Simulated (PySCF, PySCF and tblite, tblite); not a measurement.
# (CH3)3CCH2F (C₅H₁₁F): conformers and averaged spectra

Which conformers does (CH3)3CCH2F (C₅H₁₁F) (`CC(C)(C)CF`) populate, and what do their averaged NMR parameters look like?

Computed with tblite 0.8.0 (tight binding) and PySCF 2.14.0 (DFT, with response routines of our own); each step states its level. Atoms count from 0 throughout.

## Step 1: The starting structure

17 atoms, charge 0, multiplicity 1; geometry from: MMFF94s geometry.

Bonds of the start (Å): C0–C1 1.53, C0–H6 1.10, C0–H7 1.10, C0–H8 1.10, C1–C2 1.55, C1–C3 1.53, C1–C4 1.53, C2–H10 1.10, C2–H11 1.09, C2–H9 1.08, C3–H12 1.08, C3–H13 1.08, C3–H14 1.10, C4–F5 1.37, C4–H15 1.10, C4–H16 1.10.

## Step 2: GFN2-xTB relaxation, conformer 1

The job: settings as JSON, then the geometry in Å.

```
{"job": {"xc": "GFN2-xTB", "basis": "xTB", "kind": "relax"}, "charge": 0, "multiplicity": 1}
C     -1.077500     0.646500     0.856500
C      0.002400    -0.008000    -0.004200
C      0.491800    -1.303600     0.697100
C     -0.566900    -0.346000    -1.386400
C      1.193200     0.946400    -0.141900
F      0.776300     2.091400    -0.761300
H     -1.453800     1.571500     0.384400
H     -0.701700     0.916000     1.856200
H     -1.937300    -0.024300     0.993800
H      1.258700    -1.798700     0.111400
H     -0.345800    -2.011400     0.818500
H      0.891800    -1.092000     1.688300
H      0.186400    -0.822200    -2.004800
H     -0.919800     0.544100    -1.895700
H     -1.413200    -1.039300    -1.294100
H      1.618100     1.225100     0.832900
H      1.990400     0.516300    -0.760500
```

Run with:

```bash
$ OMP_NUM_THREADS=1 python ens_run.py task.json out
```

This one command runs the whole study; its stages follow in the order run.

Standard output:

```text
step      E/eV     max force
  0    -573.00140    0.803
  1    -573.02574    0.300
  2    -573.03122    0.147
  3    -573.03414    0.134
  4    -573.03677    0.143
  5    -573.03875    0.104
  6    -573.03984    0.073
  7    -573.04034    0.054
  8    -573.04056    0.030
  9    -573.04056    0.030
 10    -573.04063    0.022
 11    -573.04073    0.020
 12    -573.04079    0.023
 13    -573.04089    0.023
 14    -573.04095    0.019
 15    -573.04103    0.022
 16    -573.04114    0.035
 17    -573.04127    0.034
 18    -573.04137    0.023
 19    -573.04143    0.017
 20    -573.04146    0.016
 21    -573.04150    0.019
 22    -573.04153    0.016
 23    -573.04157    0.012
 24    -573.04159    0.012
 25    -573.04162    0.014
 26    -573.04164    0.014
 27    -573.04168    0.015
 28    -573.04173    0.019
 29    -573.04179    0.028
 30    -573.04186    0.030
 31    -573.04191    0.017
 32    -573.04192    0.007
 33    -573.04193    0.006
 34    -573.04194    0.009
 35    -573.04194    0.009
 36    -573.04195    0.006
 37    -573.04196    0.006
 38    -573.04196    0.005
 39    -573.04196    0.006
 40    -573.04197    0.005
 41    -573.04197    0.005
 42    -573.04198    0.006
 43    -573.04198    0.006
 44    -573.04199    0.004
 45    -573.04199    0.003
```

Relaxing gained 0.041 eV and moved the atoms by 0.03 Å on average (rms).

## Step 3: DFT optimisation, start 1: PBE0-D3(BJ)/def2-SVP

The job: settings as JSON, then the geometry in Å.

```
{"job": {"kind": "geom", "xc": "PBE0", "basis": "def2-SVP", "d3": "d3bj", "grid": 1, "maxiter": 40}, "charge": 0, "multiplicity": 1}
C     -1.090003     0.644091     0.860782
C     -0.008460    -0.021655     0.007501
C      0.493344    -1.293009     0.694243
C     -0.569627    -0.358150    -1.375578
C      1.176761     0.938646    -0.147165
F      0.795150     2.108710    -0.759137
H     -1.413313     1.573889     0.399131
H     -0.710549     0.866539     1.856007
H     -1.951553    -0.011860     0.958636
H      1.269829    -1.771486     0.101310
H     -0.325963    -1.996687     0.817904
H      0.901932    -1.065931     1.676593
H      0.182577    -0.856409    -1.983725
H     -0.880035     0.550241    -1.886215
H     -1.430495    -1.015935    -1.284417
H      1.590880     1.218636     0.827171
H      1.962527     0.502399    -0.772953
```

Standard output:

```text
step      E/eV     max force
  0     -8066.95990   0.6648
  1     -8067.00178   0.1009
  2     -8067.00233   0.0206
```

It took 19 s on 1 thread of Arm Neoverse V2, shared host; peak memory 0.55 GiB.

Relaxing gained 0.042 eV and moved the atoms by 0.02 Å on average (rms).

## Step 4: Shieldings, conformer 1: PBE0/pcSseg-1 in chloroform

The job: settings as JSON, then the geometry in Å.

```
{"job": {"xc": "PBE0", "basis": "pcSseg-1", "solvent": "chloroform", "kind": "nmr", "pop": true}, "charge": 0, "multiplicity": 1}
C     -1.088376     0.648660     0.859488
C     -0.008144    -0.016845     0.005476
C      0.502176    -1.283101     0.691906
C     -0.567964    -0.352753    -1.377486
C      1.168102     0.940391    -0.150558
F      0.778053     2.105942    -0.767474
H     -1.419510     1.592475     0.402264
H     -0.712467     0.874457     1.870486
H     -1.965003    -0.009254     0.964716
H      1.288429    -1.777022     0.098305
H     -0.318104    -2.005684     0.823523
H      0.915717    -1.064213     1.689743
H      0.187562    -0.858302    -2.000449
H     -0.882729     0.561415    -1.901605
H     -1.439526    -1.020618    -1.295215
H      1.590408     1.198223     0.837499
H      1.964378     0.478258    -0.760530
```

Standard output:

```text
coarse grid: 13336 points
cycle   1  E = -296.5310164534  dE =  3.565e-01  |g| = 5.290e-01  |ddm| = 3.293e+00
cycle   2  E = -296.5103600552  dE =  2.066e-02  |g| = 6.551e-01  |ddm| = 8.544e-01
cycle   3  E = -296.5882991172  dE = -7.794e-02  |g| = 5.166e-02  |ddm| = 4.849e-01
cycle   4  E = -296.5886517656  dE = -3.526e-04  |g| = 2.635e-02  |ddm| = 4.956e-02
cycle   5  E = -296.5887907863  dE = -1.390e-04  |g| = 4.018e-03  |ddm| = 2.316e-02
cycle   6  E = -296.5887937238  dE = -2.938e-06  |g| = 1.609e-03  |ddm| = 4.375e-03
final grid: 126736 points
cycle   7  E = -296.6330444677  dE = -4.667e-05  |g| = 9.838e-03  |ddm| = 3.256e-02
cycle   8  E = -296.6330304111  dE =  1.406e-05  |g| = 1.281e-02  |ddm| = 2.018e-02
cycle   9  E = -296.6330686615  dE = -3.825e-05  |g| = 1.033e-03  |ddm| = 1.104e-02
cycle  10  E = -296.6330688280  dE = -1.665e-07  |g| = 2.485e-04  |ddm| = 9.128e-04
cycle  11  E = -296.6330688372  dE = -9.193e-09  |g| = 5.521e-05  |ddm| = 1.933e-04
cycle  12  E = -296.6330688378  dE = -5.888e-10  |g| = 1.956e-05  |ddm| = 5.156e-05
converged SCF energy = -296.6330688378

GIAO shielding tensors (ppm)
atom      isotropic    diamagn.    paramagn.     s11        s22        s33       span
  0 C      158.133     247.871     -89.738    136.856    151.398    186.145     49.289
  1 C      152.088     244.281     -92.193    146.900    151.352    158.012     11.112
  2 C      158.649     248.087     -89.438    140.217    147.355    188.375     48.158
  3 C      158.175     247.874     -89.699    136.979    151.450    186.097     49.118
  4 C       90.653     244.164    -153.511     56.660     79.940    135.359     78.699
  5 F      427.519     474.271     -46.752    399.970    425.885    456.701     56.730
  6 H       29.809      30.543      -0.734     25.622     28.385     35.419      9.797
  7 H       30.505      30.705      -0.200     26.762     27.566     37.187     10.425
  8 H       30.437      30.715      -0.278     26.675     28.359     36.277      9.602
  9 H       30.583      30.616      -0.034     26.536     28.050     37.161     10.625
 10 H       30.291      30.631      -0.340     26.874     27.830     36.169      9.295
 11 H       30.581      30.617      -0.037     26.536     28.052     37.154     10.618
 12 H       30.503      30.700      -0.197     26.763     27.559     37.188     10.425
 13 H       29.807      30.547      -0.741     25.616     28.397     35.407      9.791
 14 H       30.440      30.715      -0.275     26.674     28.365     36.281      9.607
 15 H       27.103      30.153      -3.050     22.707     28.285     30.319      7.612
 16 H       27.115      30.172      -3.057     22.707     28.310     30.327      7.619
```

Run time: 14 s. Hardware: 1 thread of Arm Neoverse V2, shared host; peak memory 0.91 GiB.

Key values: HOMO -8.79 eV, LUMO 1.47 eV; dipole 2.03 D.

## Step 5: Single-point energy, conformer 1: B3LYP/def2-TZVP in chloroform

Changed since step 4:

```diff
@@ -1,2 +1,2 @@
-{"job": {"xc": "PBE0", "basis": "pcSseg-1", "solvent": "chloroform", "kind": "nmr", "pop": true}, "charge": 0, "multiplicity": 1}
+{"job": {"xc": "B3LYP", "basis": "def2-TZVP", "solvent": "chloroform", "kind": "sp"}, "charge": 0, "multiplicity": 1}
 C     -1.088376     0.648660     0.859488
```

Standard output:

```text
coarse grid: 13336 points
cycle   1  E = -297.0554076938  dE =  3.131e-01  |g| = 6.194e-01  |ddm| = 2.771e+00
cycle   2  E = -296.9987973417  dE =  5.661e-02  |g| = 8.523e-01  |ddm| = 1.236e+00
cycle   3  E = -297.1329435755  dE = -1.341e-01  |g| = 7.753e-02  |ddm| = 8.063e-01
cycle   4  E = -297.1336741348  dE = -7.306e-04  |g| = 4.044e-02  |ddm| = 7.158e-02
cycle   5  E = -297.1339846392  dE = -3.105e-04  |g| = 6.451e-03  |ddm| = 3.065e-02
cycle   6  E = -297.1339923011  dE = -7.662e-06  |g| = 2.596e-03  |ddm| = 6.607e-03
final grid: 126736 points
cycle   7  E = -297.1298721236  dE = -8.544e-05  |g| = 9.670e-03  |ddm| = 8.872e-02
cycle   8  E = -297.1298506220  dE =  2.150e-05  |g| = 1.400e-02  |ddm| = 1.757e-02
cycle   9  E = -297.1298930046  dE = -4.238e-05  |g| = 1.079e-03  |ddm| = 1.020e-02
cycle  10  E = -297.1298931564  dE = -1.517e-07  |g| = 4.054e-04  |ddm| = 1.127e-03
cycle  11  E = -297.1298931859  dE = -2.954e-08  |g| = 6.075e-05  |ddm| = 3.974e-04
cycle  12  E = -297.1298931865  dE = -6.112e-10  |g| = 2.891e-05  |ddm| = 5.746e-05
converged SCF energy = -297.1298931865
```

Wall time 13 s (1 thread of Arm Neoverse V2, shared host); peak memory 0.97 GiB.

In short: HOMO -8.56 eV, LUMO 0.87 eV; dipole 2.00 D.

## Step 6: Couplings, conformer 1: B3LYP/pcJ-1+pcSseg-1

Changed since step 5:

```diff
@@ -1,2 +1,2 @@
-{"job": {"xc": "B3LYP", "basis": "def2-TZVP", "solvent": "chloroform", "kind": "sp"}, "charge": 0, "multiplicity": 1}
+{"job": {"xc": "B3LYP", "basis": {"default": "pcSseg-1", "H": "pcJ-1", "F": "pcJ-1"}, "nuclei": ["H", "F", "P", "Si", "B"], "kind": "j"}, "charge": 0, "multiplicity": 1}
 C     -1.088376     0.648660     0.859488
```

Standard output:

```text
coarse grid: 13336 points
cycle   1  E = -296.8734497615  dE =  2.995e-01  |g| = 6.023e-01  |ddm| = 2.902e+00
cycle   2  E = -296.8233246504  dE =  5.013e-02  |g| = 8.199e-01  |ddm| = 1.150e+00
cycle   3  E = -296.9488916065  dE = -1.256e-01  |g| = 6.932e-02  |ddm| = 6.867e-01
cycle   4  E = -296.9494948179  dE = -6.032e-04  |g| = 3.578e-02  |ddm| = 6.696e-02
cycle   5  E = -296.9497418337  dE = -2.470e-04  |g| = 6.011e-03  |ddm| = 3.264e-02
cycle   6  E = -296.9497481906  dE = -6.357e-06  |g| = 2.535e-03  |ddm| = 7.358e-03
final grid: 126736 points
cycle   7  E = -297.0024394375  dE = -7.603e-05  |g| = 9.604e-03  |ddm| = 2.837e-02
cycle   8  E = -297.0024170174  dE =  2.242e-05  |g| = 1.420e-02  |ddm| = 1.999e-02
cycle   9  E = -297.0024599829  dE = -4.297e-05  |g| = 9.386e-04  |ddm| = 1.235e-02
cycle  10  E = -297.0024601073  dE = -1.244e-07  |g| = 3.550e-04  |ddm| = 9.841e-04
cycle  11  E = -297.0024601298  dE = -2.253e-08  |g| = 5.033e-05  |ddm| = 2.938e-04
cycle  12  E = -297.0024601303  dE = -4.463e-10  |g| = 2.160e-05  |ddm| = 5.069e-05
converged SCF energy = -297.0024601303

Indirect spin-spin couplings (Hz)
  i      j    bonds     total        FC       PSO       DSO        SD
  5 F    6 H    4      2.412     2.510    -1.134     1.199    -0.163
  5 F    7 H    4     -0.211    -0.526     1.074    -0.433    -0.326
  5 F    8 H    4      2.587     2.888     1.086    -1.257    -0.130
  5 F    9 H    4     -1.275    -0.715     0.414    -1.079     0.104
  5 F   10 H    4      9.990    10.538     0.827    -1.430     0.056
  5 F   11 H    4     -1.290    -0.726     0.412    -1.081     0.105
  5 F   12 H    4     -0.231    -0.544     1.066    -0.426    -0.327
  5 F   13 H    4      2.476     2.587    -1.156     1.208    -0.163
  5 F   14 H    4      2.709     3.010     1.087    -1.258    -0.130
  5 F   15 H    2     55.138    49.668     9.793    -1.061    -3.261
  5 F   16 H    2     55.150    49.688     9.788    -1.061    -3.264
  6 H    7 H    2    -13.841   -13.778     2.024    -2.087         -
  6 H    8 H    2    -13.788   -13.714     2.095    -2.170         -
  6 H    9 H    4      4.031     4.283     1.586    -1.838         -
  6 H   10 H    4     -0.183     0.049     1.284    -1.516         -
  6 H   11 H    4     -0.165     0.063     1.235    -1.463         -
  6 H   12 H    4     -0.207     0.031     1.296    -1.535         -
  6 H   14 H    4     -0.352    -0.235     0.315    -0.432         -
  6 H   15 H    4     -0.340    -0.210     0.292    -0.422         -
  6 H   16 H    4     -0.663    -0.365     1.488    -1.786         -
  7 H    8 H    2    -13.783   -13.709     2.119    -2.192         -
  7 H   10 H    4     -0.333    -0.216     0.303    -0.419         -
  7 H   12 H    4      4.206     4.459     1.595    -1.848         -
  7 H   13 H    4     -0.205     0.033     1.296    -1.535         -
  7 H   16 H    4     -0.171     0.086     1.292    -1.549         -
  8 H    9 H    4     -0.295    -0.060     1.285    -1.520         -
  8 H   11 H    4     -0.376    -0.240     0.410    -0.546         -
  8 H   13 H    4     -0.353    -0.236     0.316    -0.433         -
  8 H   16 H    4      2.640     2.904     1.607    -1.871         -
  9 H   10 H    2    -14.492   -14.409     2.140    -2.223         -
  9 H   11 H    2    -13.063   -12.977     2.158    -2.244         -
  9 H   13 H    4     -0.174     0.055     1.235    -1.464         -
  9 H   14 H    4     -0.376    -0.240     0.414    -0.551         -
  9 H   15 H    4     -0.289    -0.206     0.274    -0.357         -
 10 H   11 H    2    -14.502   -14.419     2.139    -2.222         -
 10 H   12 H    4     -0.332    -0.216     0.301    -0.417         -
 10 H   13 H    4     -0.181     0.051     1.284    -1.516         -
 10 H   15 H    4     -0.528    -0.320     1.239    -1.447         -
 10 H   16 H    4     -0.520    -0.313     1.237    -1.445         -
 11 H   13 H    4      4.016     4.268     1.586    -1.837         -
 11 H   14 H    4     -0.298    -0.063     1.283    -1.518         -
 11 H   16 H    4     -0.288    -0.206     0.272    -0.355         -
 12 H   13 H    2    -13.855   -13.793     2.022    -2.084         -
 12 H   14 H    2    -13.762   -13.689     2.120    -2.193         -
 12 H   15 H    4     -0.170     0.087     1.295    -1.552         -
 13 H   14 H    2    -13.770   -13.695     2.095    -2.170         -
 13 H   15 H    4     -0.664    -0.366     1.486    -1.784         -
 13 H   16 H    4     -0.342    -0.211     0.301    -0.432         -
 14 H   15 H    4      2.633     2.897     1.607    -1.872         -
 15 H   16 H    2     -9.899    -9.741     1.568    -1.725         -
```

It took 28 s on 1 thread of Arm Neoverse V2, shared host; peak memory 0.99 GiB.

This run: HOMO -8.66 eV, LUMO 0.91 eV; dipole 1.68 D.

## Step 7: The ensemble: properties at PBE0/pcSseg-1 in chloroform

The job: settings as JSON, then the geometry in Å.

```
{"job": {"study": "conf", "smiles": "CC(C)(C)CF", "search": {"seed": 3945, "n_embed": 90, "ff_keep": 14, "window": 3.0, "nmax": 8, "temps": [150, 200, 250, 298.15, 400], "t_ref": 298.15, "order": 0.001, "geom": true}, "level": {"nmr": {"xc": "PBE0", "basis": "pcSseg-1", "solvent": "chloroform"}, "sp": {"xc": "B3LYP", "basis": "def2-TZVP", "solvent": "chloroform"}, "j": {"xc": "B3LYP", "basis": {"default": "pcSseg-1", "H": "pcJ-1", "F": "pcJ-1"}, "nuclei": ["H", "F", "P", "Si", "B"], "top": 4}}, "kind": "conf"}, "charge": 0, "multiplicity": 1}
C     -1.088376     0.648660     0.859488
C     -0.008144    -0.016845     0.005476
C      0.502176    -1.283101     0.691906
C     -0.567964    -0.352753    -1.377486
C      1.168102     0.940391    -0.150558
F      0.778053     2.105942    -0.767474
H     -1.419510     1.592475     0.402264
H     -0.712467     0.874457     1.870486
H     -1.965003    -0.009254     0.964716
H      1.288429    -1.777022     0.098305
H     -0.318104    -2.005684     0.823523
H      0.915717    -1.064213     1.689743
H      0.187562    -0.858302    -2.000449
H     -0.882729     0.561415    -1.901605
H     -1.439526    -1.020618    -1.295215
H      1.590408     1.198223     0.837499
H      1.964378     0.478258    -0.760530
```

Standard output:

```text
conformer  sym    E(xTB)   E(DFT)   G(298.15 K)  weight  dipole/D
    1     Cs      0.000    0.000    0.000   1.0000    2.000

mean shielding (ppm) by class
class atoms           150 K      200 K      250 K   298.15 K      400 K
  0 C  0,2,3        158.319    158.319    158.319    158.319    158.319
  1 C  1            152.088    152.088    152.088    152.088    152.088
  2 C  4             90.653     90.653     90.653     90.653     90.653
  3 F  5            427.519    427.519    427.519    427.519    427.519
  4 H  6,7,8         30.328     30.328     30.328     30.328     30.328
  5 H  15,16         27.109     27.109     27.109     27.109     27.109
```

Wall time 55 s (1 thread of Arm Neoverse V2, shared host). This counts the runs that the step sums up.

The search (ETKDG and KDG, MMFF94s, GFN2-xTB) embedded 90 structures, kept 1 distinct ones after the force field and 1 after xTB; 1 was carried on (window 3.0 kcal/mol at the search's own energies). Energies: B3LYP/def2-TZVP in chloroform with D3(BJ).

The conformers at 298 K:

```csv
no.,group,mirror pair,ΔE xTB,ΔE DFT,ΔG,weight (%),μ (D),C0–C1–C4–F5 (°),"A, B, C (GHz)"
1,Cs,no,0.00,0.00,0.00,100.0,2.00,-60,"4.43, 2.59, 2.59"
```

Energies in kcal/mol. ΔG holds xTB vibrations and rotation, symmetry numbers and mirror pairs.

Shifts against references run at the same level (19F CFCl3 179.6, 1H TMS 31.25, 13C TMS 185.2 ppm of shielding), by class of atoms, at 298 K:

```csv
atoms,environment,average,measured
C4,sp3 CH2 bonded to F,94.5,–
C1,quaternary sp3 carbon,33.1,–
"C0, C2, C3",methyl carbon,26.8,–
"H15, H16",hydrogen on an sp3 CH2 bonded to F,4.14,–
"H6, H7, H8 and 6 more",hydrogen on a methyl carbon,0.92,–
F5,fluorine on an sp3 carbon,-247.9,-222.8
```

Measured: G. Saielli, R. Bini, A. Bagno, Computational 19F NMR. 2. Organic compounds, RSC Adv. 2014, ESI (exp. from Berger-Braun-Kalinowski 1994 and Everett 1995).

Couplings (Hz, B3LYP/pcJ-1+pcSseg-1; one pair named for each class, the eight largest averages at most for each number of bonds), from conformers that hold 100 % of the weight:

| pair | bonds | average |
| --- | --- | --- |
| F5–H15 | 2 | 55.1 |
| H6–H7 | 2 | -13.9 |
| H15–H16 | 2 | -9.9 |
| F5–H6 | 4 | 1.9 |

Effective distances for nuclear Overhauser effects, ⟨r⁻⁶⟩^(−1/6) as a mean over all pairs of two classes, so longer than the nearest pair where a class holds remote atoms (Å): H6···H15 3.03.

## Step 8: Results

| quantity | value |
| --- | --- |
| conformers | 1; the first in weight is no. 1 (Cs), 100 % at 298 K |
| root-mean-square dipole | 2.00 D |
| averaged 13C shifts (PBE0/pcSseg-1 in chloroform) | 94.5, 33.1, 26.8 ppm |
| averaged 1H shifts (PBE0/pcSseg-1 in chloroform) | 4.14, 0.92 ppm |
| averaged 19F shifts (PBE0/pcSseg-1 in chloroform) | -247.9 ppm |

What this shows: The search found one conformer in the window, so the averages are its own values. Against 1 measured 19F shift the average misses by 25.1 ppm. Vibration is missing from the shifts, so part of that gap is not the functional's.
